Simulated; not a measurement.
With LDA in a plane-wave PAW code, ScCuO2 in the trigonal phase (R-3m; Sc on 3b, Cu on 3a, O on 6c) relaxes to a = 3.167 Å, c = 16.757 Å. Sc has 6 nearest neighbours from 2.09 Å (octahedral); Cu has 2 nearest neighbours from 1.79 Å (linear). Against the elements it lies at -2.49 eV/atom, with no fitted shifts.

The Kohn–Sham gap is 2.18 eV (direct). The valence maximum lies at L and the conduction minimum at L (3 equivalent valleys). Electrons at the band edge weigh 0.30, 0.91, 1.9 mₑ (principal values). The hole mass is 0.32, 2.1, 30 mₑ (principal values).

Measured, for comparison: gap (eV) 3.93 [optical gap; temperature not stated; as given in Xiaoming Wang, Weiwei Meng, Yanfa Yan, Journal of Applied Physics (2017), arXiv:1706.03877] against 2.18. The calculation is for a static lattice.

The first step of the workflow began from a Materials Project structure, measured or hypothetical; the Crystallography Open Database files this formula in space group No. 166, but the cells were not matched. Whether it is the stable phase at ambient conditions was not checked. The cell was relaxed with LDA under the symmetry of its start; whether a distortion lowers the energy is not shown. No spin polarisation was allowed. No Hubbard U is applied. The references are the lowest solids computed at this level, not always the standard phases (solids in place of the gases).

Potentials: the later of the program's two PAW sets.
